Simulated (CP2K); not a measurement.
**CO (carbon monoxide): PBE/TZV2P-MOLOPT-PBE-GTH (core potential)**

Aim: the vertical ionisation energy of CO (carbon monoxide) at PBE/TZV2P-MOLOPT-PBE-GTH (core potential), from 2 runs. 

The calculation is run with CP2K 2026.2.

3 further runs of the same task are left out: 1 that didn't finish, 2 set aside as unsound or not needed.

**Measured values to compare with.**

NIST CCCBDB quotes, for the gas: vertical ionisation energy 14.01 eV; dipole moment 0.11 D.

The results are compared with them further down.

## Step 1: The system as given

The species is CO (2 atoms), meant as a singlet with charge 0. As SMILES, `[C-]#[O+]`. Geometry: relaxed at PBE0-D4/def2-TZVP.

Bond lengths: C1–O2 1.123 Å.

## Step 2: The energy at PBE/TZV2P-MOLOPT-PBE-GTH (core potential)

Contents of job.inp:

```
&force_eval
 method Quickstep
 &dft
  basis_set_file_name BASIS_MOLOPT_UZH
  potential_file_name POTENTIAL_UZH
  ! Quickstep
  &qs
   method GPW
   eps_default 1.0E-10
  &end
  ! real-space grids
  &mgrid
   cutoff 400
   rel_cutoff 50
   ngrids 4
  &end
  &poisson
   periodic NONE
   poisson_solver MULTIPOLE
  &end
  &scf
   scf_guess ATOMIC
   eps_scf 1.0E-06
   max_scf 150
   added_mos 5
   &diagonalization
    algorithm STANDARD
   &end
   &mixing
    method DIRECT_P_MIXING
    alpha 0.4
   &end
  &end
  &xc
   &xc_functional PBE
   &end
  &end
  &print
   &moments
    periodic F
    reference COM
    max_moment 1
   &end
   &mo ON
    energies T
    occupation_numbers T
    ndigits 6
    &each
     qs_scf 0
    &end
    add_last NUMERIC
   &end
   &hirshfeld OFF
   &end
  &end
 &end
 ! atoms, cell and kinds
 &subsys
  &cell
   abc 8 7.3 7.5
   periodic NONE
  &end
  &coord
   SCALED T
   C    0.55998750   0.47875342   0.53296000
   O    0.44001250   0.52124658   0.46704000
  &end
  &kind C
   basis_set TZV2P-MOLOPT-PBE-GTH-q4
   potential GTH-PBE-q4
  &end
  &kind O
   basis_set TZV2P-MOLOPT-PBE-GTH-q6
   potential GTH-PBE-q6
  &end
 &end
&end
&global
 project_name job
 run_type ENERGY
 print_level MEDIUM
&end
```

On the command line:

```
$ OMP_NUM_THREADS=1 cp2k.psmp -i job.inp -o job.out
```

Output:

```text
CP2K| version string:                                       CP2K version 2026.2
[...]
 GLOBAL| Method name                                                        CP2K
[...]
 GLOBAL| Run type                                                         ENERGY
[...]
 DFT| Spin restricted Kohn-Sham (RKS) calculation                            RKS
 DFT| Multiplicity                                                             1
[...]
 DFT| Charge                                                                   0
[...]
 FUNCTIONAL| PBE:
 QS| Method:                                                                 GPW
[...]
 QS| Density cutoff [a.u.]:                                                200.0
[...]
 QS| Relative density cutoff [a.u.]:                                        25.0
[...]
                             - Atoms:                                          2
[...]
                             - Spherical basis functions:                     58
[...]
 Number of electrons:                                                         10
[...]
     1 P_Mix/Diag. 0.40E+00    1.5     0.46409272       -21.4468470831 -2.14E+01
[...]
    12 DIIS/Diag.  0.12E-05    1.5     0.00000049       -21.6788146085 -4.57E-11
  *** SCF run converged in    12 steps ***
[...]
  Overlap energy of the core charge distribution:               0.00000419106692
  Self energy of the core charge distribution:                -54.87338435199727
  Core Hamiltonian energy:                                     15.72616896983600
  Hartree energy:                                              22.55915792402898
  Exchange-correlation energy:                                 -5.09076134148141
  Total energy:                                               -21.67881460854678
[...]
                     Mulliken Population Analysis
 #  Atom  Element  Kind  Atomic population                           Net charge
       1     C        1          3.555592                              0.444408
       2     O        2          6.444408                             -0.444408
 # Total charge                             10.000000                 -0.000000
[...]
  Dipole moment [Debye]
    X= -0.2244375E+00 Y=  0.7309314E-01 Z= -0.1161757E+00  Total=      0.2630810
 ENERGY| Total FORCE_EVAL ( QS ) energy [hartree]            -21.678814608546780
[...]
```

It took 26 s on 1 thread of AMD EPYC (Zen 3), shared host; peak memory 0.48 GiB.

## Step 3: The doublet cation at the same level

Contents of molecule.xyz:

```xyz
2

C      0.479900    -0.155100     0.247200
O     -0.479900     0.155100    -0.247200
```

Contents of molecule.inp:

```
&GLOBAL
  PROJECT_NAME molecule
  RUN_TYPE ENERGY
  PRINT_LEVEL MEDIUM
&END

&FORCE_EVAL
  METHOD Quickstep
  &DFT
    BASIS_SET_FILE_NAME BASIS_MOLOPT_UZH
    POTENTIAL_FILE_NAME POTENTIAL_UZH
    CHARGE 1
    MULTIPLICITY 2
    LSD T
    &QS
      METHOD GPW
      EPS_DEFAULT 1.0E-10
    &END
    ! real-space grids
    &MGRID
      CUTOFF 400
      REL_CUTOFF 50
      NGRIDS 4
    &END
    &POISSON
      PERIODIC NONE
      POISSON_SOLVER MULTIPOLE
    &END
    &SCF
      SCF_GUESS ATOMIC
      EPS_SCF 1.0E-06
      MAX_SCF 150
      ADDED_MOS 3
      &DIAGONALIZATION
        ALGORITHM STANDARD
      &END
      &MIXING
        METHOD DIRECT_P_MIXING
        ALPHA 0.4
      &END
    &END
    &XC
      &XC_FUNCTIONAL PBE
      &END
    &END
    &PRINT
      &MOMENTS
        PERIODIC F
        REFERENCE COM
        MAX_MOMENT 1
      &END
      &MO ON
        ENERGIES T
        OCCUPATION_NUMBERS T
        NDIGITS 6
        &EACH
          QS_SCF 0
        &END
        ADD_LAST NUMERIC
      &END
      &HIRSHFELD OFF
      &END
    &END
  &END
  &SUBSYS
    ! vacuum box
    &CELL
      ABC [angstrom] 8 7.3 7.5
      PERIODIC NONE
    &END
    &TOPOLOGY
      COORD_FILE_NAME molecule.xyz
      COORD_FILE_FORMAT XYZ
      &CENTER_COORDINATES
      &END
    &END
    &KIND C
      BASIS_SET TZV2P-MOLOPT-PBE-GTH-q4
      POTENTIAL GTH-PBE-q4
    &END
    &KIND O
      BASIS_SET TZV2P-MOLOPT-PBE-GTH-q6
      POTENTIAL GTH-PBE-q6
    &END
  &END
&END
```

On the command line:

```
$ OMP_NUM_THREADS=1 cp2k.psmp molecule.inp > molecule.out
```

Output:

```text
CP2K| version string:                                       CP2K version 2026.2
[...]
 GLOBAL| Method name                                                        CP2K
[...]
 GLOBAL| Run type                                                         ENERGY
[...]
 DFT| Spin unrestricted (spin-polarized) Kohn-Sham calculation               UKS
 DFT| Multiplicity                                                             2
[...]
 DFT| Charge                                                                   1
[...]
 FUNCTIONAL| PBE:
 QS| Method:                                                                 GPW
[...]
 QS| Density cutoff [a.u.]:                                                200.0
[...]
 QS| Relative density cutoff [a.u.]:                                        25.0
[...]
                             - Atoms:                                          2
[...]
                             - Spherical basis functions:                     58
[...]
 Number of electrons:                                                          5
[...]
     1 P_Mix/Diag. 0.40E+00    2.7     0.46534012       -20.5702604865 -2.06E+01
[...]
    24 DIIS/Diag.  0.43E-06    2.7     0.00000078       -21.1763059204 -9.31E-12
  *** SCF run converged in    24 steps ***
[...]
  Overlap energy of the core charge distribution:               0.00000419106886
  Self energy of the core charge distribution:                -54.87338435199727
  Core Hamiltonian energy:                                     15.24688168037368
  Hartree energy:                                              23.20036688111498
  Exchange-correlation energy:                                 -4.75017432098269
  Total energy:                                               -21.17630592042245
[...]
  Ideal and single determinant S**2 :                    0.750000       0.769275
[...]
                     Mulliken Population Analysis
 #  Atom  Element  Kind  Atomic population (alpha,beta) Net charge  Spin moment
       1     C        1         2.000848     0.946630     1.052521     1.054218
       2     O        2         2.999152     3.053370    -0.052521    -0.054218
 # Total charge and spin        5.000000     4.000000     1.000000     1.000000
[...]
  Dipole moment [Debye]
    X=  0.2211074E+01 Y= -0.7163838E+00 Z=  0.1140716E+01  Total=      2.5890706
 ENERGY| Total FORCE_EVAL ( QS ) energy [hartree]            -21.176305920422450
[...]
```

Wall time 72 s (1 thread of AMD EPYC (Zen 3), shared host); peak memory 0.58 GiB.

## Step 4: Results

Level: PBE/TZV2P-MOLOPT-PBE-GTH (core potential).

```
                                          quantity         value
                          singlet CO: total energy  -21.67881 Eh
                         singlet CO: dipole moment        0.26 D
                           singlet CO: HOMO energy      -8.91 eV
                           singlet CO: LUMO energy      -1.84 eV
                         singlet CO: HOMO–LUMO gap       7.07 eV
                      doublet cation: total energy  -21.17631 Eh
doublet cation: HOMO energy (highest over α and β)     -21.91 eV
 doublet cation: LUMO energy (lowest over α and β)     -17.76 eV
                              doublet cation: ⟨S²⟩         0.769
vertical ionisation energy (to the doublet cation)     13.674 eV
```

**Reading.** Removing an electron at fixed nuclei costs 13.67 eV (315 kcal/mol). −ε(HOMO) before ionisation, 8.91 eV, is 4.77 eV below this ionisation energy. The measured vertical value is 14.01 eV (NIST CCCBDB): this level is 0.34 eV (2.4 %) too low. At PBE/TZV2P-MOLOPT-PBE-GTH: Experiment gives 0.11 D for the dipole moment (NIST CCCBDB), so the computed value is 0.15 D (139 %) too high.
